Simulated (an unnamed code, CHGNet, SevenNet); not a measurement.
## Ladder of methods for the elastic constant C44 of graphite

Reference value: 5 ± 3 GPa (measured, temperature not stated, no zero-point or thermal correction, sources range from 4.0 to 5.0; as tabulated in Savini et al. (2010), arXiv:1008.3639).

```json
[
 {"level (code)": "CHGNet-r²SCAN (CHGNet)", "value (GPa)": "2.7", "cell (Å³/atom)": "9.28", "difference (%)": "-46"},
 {"level (code)": "SevenNet-0 (SevenNet)", "value (GPa)": "2.3", "cell (Å³/atom)": "11.30", "difference (%)": "-54"},
 {"level (code)": "SevenNet-l3i5 (SevenNet)", "value (GPa)": "1.3", "cell (Å³/atom)": "10.63", "difference (%)": "-74"},
 {"level (code)": "LDA (unnamed code)", "value (GPa)": "4.3", "cell (Å³/atom)": "8.61", "difference (%)": "-14.0"},
 {"level (code)": "PBEsol (unnamed code)", "value (GPa)": "1.6", "cell (Å³/atom)": "9.53", "difference (%)": "-68"},
 {"level (code)": "r²SCAN (unnamed code)", "value (GPa)": "2.5", "cell (Å³/atom)": "9.22", "difference (%)": "-50"}
]
```

The reference's temperature isn't stated, so close values are not ranked against it. The measured value's bar is wide: only PBEsol and SevenNet-l3i5 fall outside it. C44 is the shear of layers over each other, which weak binding between the layers softens. PBEsol and r²SCAN have no dispersion term and bind the layers too weakly. LDA has none either, and its binding of the layers rests on a cancellation of errors.

The measured value isn't corrected to a static lattice, so vibrations enter the comparison. A static lattice is as a rule stiffer than a warm one, by over a tenth in soft solids.  LDA, PBEsol, r²SCAN: the cell comes from a level without a dispersion term, which matters for the spacing of layers, chains or molecules. Each level is taken at its own relaxed cell. Cutoffs differ between the levels. The unnamed code's density-functional and Hartree–Fock values are scalar-relativistic unless marked +SOC, with PAW data made under PBE.

Machine-learned potentials (CHGNet-r²SCAN, SevenNet-0, SevenNet-l3i5) are trained on DFT data, which may include these solids.

Differences are worked out from the printed values.

The unnamed code is a first-principles code.
